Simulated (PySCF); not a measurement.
**CCSD(T)/STO-6G run of SiO (SMILES O=[Si])**

What is the vertical singlet–triplet gap of SiO at CCSD(T)/STO-6G? 

The calculation is run with PySCF 2.14.0.

24 further runs of the same task are left out: 13 that didn't finish, 11 set aside as unsound or not needed.

**What is known from experiment.**

The adiabatic ionisation energy of gaseous SiO is estimated as $11.59 \pm 0.01$ eV from 1+1 REMPI of a laser-ablated plume in a Paul trap, allowing for a lowering of the threshold by the trap field of at most about 17 meV [1]. An earlier photoelectron value, quoted in the same work, is $11.61 \pm 0.01$ eV [1]. The two agree within their uncertainties, though the photoelectron value is reported to disagree with an earlier fit to a Rydberg series [1].

The $A\,^1\Pi \leftarrow X\,^1\Sigma^+$ absorption of SiO in solid neon is a vibrational progression that starts at about 235 nm at 6 K [2] and extends to shorter wavelengths. A very weak progression from laser-vaporised $\mathrm{Mg_2SiO_4}$, also in neon, originates at 234 nm at 6.3 K [3]. In the gas, REMPI places the (5,0) band at 213.977 nm and the (6,0) band at 210.47 nm [1]. These are origins and single vibronic bands, not vertical excitation energies.

The Si–O stretching fundamental in solid neon lies at 1228 $\mathrm{cm^{-1}}$ at 6.3 K [3]; a second study, at 6.5 K, finds 1228.5 $\mathrm{cm^{-1}}$ in one experiment and 1228.0 $\mathrm{cm^{-1}}$ in the others [4]. Anharmonicity puts the harmonic wavenumber of the free molecule roughly 12 $\mathrm{cm^{-1}}$ above its fundamental.

Sources

[1] "IP determination and 1+1 REMPI spectrum of SiO at 210-220 nm with implications for SiO$^{+}$ ion trap loading" (2017, arXiv:1710.08905)
[2] "Formation of silicon oxide grains at low temperature" (2013, arXiv:1312.5517)
[3] "Cold condensation of dust in the ISM" (2015, arXiv:1502.00388)
[4] "Separate silicate and carbonaceous solids formed from mixed atomic and molecular species diffusing in neon ice" (2020, arXiv:2002.10728)

This is context; the session makes no direct comparison.

### Step 1. The molecule

The species is SiO (2 atoms), meant as a singlet with charge 0. As SMILES, `O=[Si]`. Geometry: relaxed at PBE0-D4/def2-TZVP.

Bond lengths: O1–Si2 1.509 Å.

### Step 2. The energy at CCSD(T)/STO-6G

File start.xyz:

```xyz
2
OSi
O     -0.640700     0.231500    -0.324000
Si     0.640700    -0.231500     0.324000
```

File run.py:

```python
from pyscf import gto, scf, cc

mol = gto.M(
    atom='start.xyz',
    max_memory=1860,
    spin=0,
    verbose=3,
    basis='sto-6g',
    charge=0,
)

hf = scf.RHF(mol)
hf.conv_tol = 1e-10
hf.kernel()
if not hf.converged:
    hf = hf.newton().run(hf.mo_coeff, hf.mo_occ)

mycc = cc.CCSD(hf, frozen=6)
mycc.kernel()
e_t = mycc.ccsd_t()
e_final = mycc.e_tot + e_t
print('E = %.10f Eh' % e_final)
```

Command:

```console
OMP_NUM_THREADS=1 python run.py
```

What it wrote:

```text
converged SCF energy = -362.392821275202
E(CCSD) = -362.5228292988347  E_corr = -0.1300080236328572
CCSD(T) correction = -0.0171225400603466
E = -362.5399518389 Eh
```

It took 0.7 s on 1 thread of Intel Xeon Platinum 8488C (Sapphire Rapids), shared host; peak memory 0.1 GiB.

### Step 3. The triplet at the same level

File calc.py:

```python
from pyscf import gto, scf, cc

mol = gto.M(
    atom='''
O       -0.640700       0.231500      -0.324000
Si       0.640700      -0.231500       0.324000
''',
    max_memory=1860,
    basis='sto-6g',
    verbose=3,
    spin=2,
)

mf = scf.UHF(mol)
mf.conv_tol = 1e-10
mf.kernel()
if not mf.converged:
    mf = mf.newton().run(mf.mo_coeff, mf.mo_occ)

mycc = cc.CCSD(mf, frozen=6)
mycc.kernel()
e_t = mycc.ccsd_t()
energy = mycc.e_tot + e_t
print(f'total energy: {energy:.8f} hartree')
```

Command:

```console
OMP_NUM_THREADS=1 python calc.py
```

What it wrote:

```text
WARN: HOMO 0.115255736005143 >= LUMO -0.292752054782321

converged SCF energy = -362.254849988867  <S^2> = 2.0093479  2S+1 = 3.0062255
E(UCCSD) = -362.3386929167545  E_corr = -0.08384292788800764
UCCSD(T) correction = -0.00730158125894988
total energy: -362.34599450 hartree
```

Run time: 0.74 s. Hardware: 1 thread of Intel Xeon Platinum 8488C (Sapphire Rapids), shared host; peak memory 0.1 GiB.

### Step 4. Results

At CCSD(T)/STO-6G, 6 core orbitals frozen:

```
                                                           quantity          value
                                              singlet: total energy  -362.53995 Eh
                      singlet: dipole moment (Hartree–Fock density)         2.02 D
                       singlet: HOMO energy (Hartree–Fock orbitals)       -7.76 eV
                       singlet: LUMO energy (Hartree–Fock orbitals)        7.92 eV
                     singlet: HOMO–LUMO gap (Hartree–Fock orbitals)       15.68 eV
               singlet: correlation energy (6 core orbitals frozen)     -147.1 mEh
                                            singlet: (T) correction     -17.12 mEh
                                             singlet: T1 diagnostic          0.039
                                              triplet: total energy  -362.34599 Eh
                      triplet: dipole moment (Hartree–Fock density)         1.10 D
triplet: HOMO energy (Hartree–Fock orbitals) (highest over α and β)       -2.87 eV
 triplet: LUMO energy (Hartree–Fock orbitals) (lowest over α and β)        5.61 eV
               triplet: correlation energy (6 core orbitals frozen)      -91.1 mEh
                                            triplet: (T) correction      -7.30 mEh
                         triplet: ⟨S²⟩ of the reference determinant          2.009
                                             triplet: T1 diagnostic          0.084
                   vertical energy of the triplet above the singlet       5.278 eV
```

At this shape the triplet lies 5.28 eV (509 kJ/mol) above the singlet. In a minimal basis such a difference can be off by several eV, whatever the method. The T1 diagnostic (singlet) of 0.039 is above the customary mark for such species, so a single reference may not serve. The triples (singlet) make up 11.6 % of the correlation energy. The T1 diagnostic (triplet) of 0.084 is above the customary mark for such species, so a single reference may not serve. The triples (triplet) make up 8.0 % of the correlation energy.
